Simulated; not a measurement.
**Ladder of methods for the work function of the (111) face of bcc W**

Reference value: 4.47 eV (measured, temperature not stated; as tabulated in Tran et al. (2019), arXiv:1902.07811).

**Question.** What do LDA, PBE, PBEsol give, and how far is each from the reference?

**Answer.** 
```
level (code)     value (eV)  difference (eV)
---------------  ----------  ---------------
LDA           4.43           -0.040
PBE           4.16            -0.31
PBEsol        4.24            -0.23
```

Of these levels LDA (-0.040 eV) comes nearest. Farthest off: PBE (-0.31 eV). Of these only LDA lands within 0.2 eV.

Density-functional levels without +SOC have no spin–orbit coupling. Computed faces are unreconstructed. Each level is taken at its own relaxed cell. The program's density-functional and Hartree–Fock values are scalar-relativistic unless marked +SOC, with PAW data made under PBE.

Differences are worked out from the printed values.

The program is a quantum-chemistry and plane-wave code.
